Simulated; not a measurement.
## Property card for BeO

BeO:
```cif
data_Be2O2
_chemical_formula_sum 'Be2 O2'
_space_group_name_H-M_alt 'P 1'
_space_group_IT_number 1
_cell_length_a 2.71164
_cell_length_b 2.71164
_cell_length_c 4.40419
_cell_angle_alpha 90.000
_cell_angle_beta 90.000
_cell_angle_gamma 120.000
loop_
_space_group_symop_operation_xyz
  'x, y, z'
loop_
_atom_site_label
_atom_site_type_symbol
_atom_site_fract_x
_atom_site_fract_y
_atom_site_fract_z
_atom_site_occupancy
Be1 Be 0.33333 0.66667 0.99986 1
Be2 Be 0.66667 0.33333 0.49986 1
O1 O 0.33333 0.66667 0.37764 1
O2 O 0.66667 0.33333 0.87764 1
```

Space group P6_3mc (No. 186), wurtzite; conventional cell a = b = 2.7116 Å, c = 4.4042 Å, α = β = 90.00°, γ = 120.00°.

Method: the unnamed program at the PBE level (PAW). Geometry: relaxed at this level of theory. Other levels are named where they apply.

### Cell and energy

```json
{
  "volume_per_atom": "7.01 Å³",
  "density": "2.96 g/cm³",
  "Formation energy from the elements (no fitted shifts)": "-2723 meV/atom"
}
```

### Electronic structure

```json
{
 "band_gap": "7.46 eV (direct)",
 "valence_band_maximum": "at Γ",
 "conduction_band_minimum": "at Γ",
 "electron_effective_mass": "0.53, 0.60, 0.60 mₑ (principal values)",
 "hole_effective_mass": "0.38, 3.4, 3.4 mₑ (principal values)"
}
```

### Mechanics

```json
{
 "Bulk modulus (Birch–Murnaghan fit)": "209 GPa",
 "Pressure derivative B′": "3.7"
}
```

Measured values beside these (the calculation is for a static lattice, so differences also hold thermal and zero-point effects unless the basis says static lattice):

```tsv
quantity	measured	PBE	basis and source
gap (eV)	11.29	7.46	Γ/Γ; static lattice; as given in Anna Miglio, Véronique Brousseau-Couture, Emile Godbout et al., npj Computational Materials (2020), arXiv:2011.12765
```

The cell was relaxed with PBE under the symmetry of its start. The references are the lowest solids computed at this level, not always the standard phases (solids in place of the gases).

Potentials: the earlier of the program's two PAW sets.
